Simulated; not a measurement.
## Enthalpy of formation of wurtzite AgI: levels of theory against measurement

Reference value: -0.321 ± 0.002 eV/atom (measured, 298 K, copied from a table, unchecked, not corrected to a static lattice; as tabulated in Wang et al. (2021), doi:10.1038/s41598-021-94550-5).

Task: What do LDA, PBE, PBE-D4, HSE06, PBE0 give, and how far is each from the reference?

Result: 
```
level (code)     value (eV/atom)  difference (eV/atom)
---------------  ---------------  --------------------
LDA              -0.148                +0.173
PBE              -0.272                +0.049
PBE-D4           -0.166                +0.155
HSE06            -0.423                -0.102
PBE0             -0.432                -0.111
```

Nearest, and too close to rank with a margin of 0.030 eV/atom (twice that across the reference) picked here for doubts on the reference and the settings, and for temperature and zero-point motion: PBE (+0.049 eV/atom), HSE06 (-0.102 eV/atom). LDA (+0.173 eV/atom) and PBE-D4 (+0.155 eV/atom) miss by most, and are too close to rank by the same margin.

The measured value isn't corrected to a static lattice, so vibrations enter the comparison.  Density-functional levels without +SOC have no spin–orbit coupling, which shifts binding energies of heavy elements. The elements are taken as fcc silver and solid iodine (Cmce). HSE06 and PBE0: silver is a metal, and hybrids on metals are sensitive to the k mesh and can open a false gap. Each level is taken at its own relaxed cell. The program's density-functional and Hartree–Fock values are scalar-relativistic unless marked +SOC, with PAW data made under PBE.

Differences are worked out from the printed values.

The program is a first-principles code.
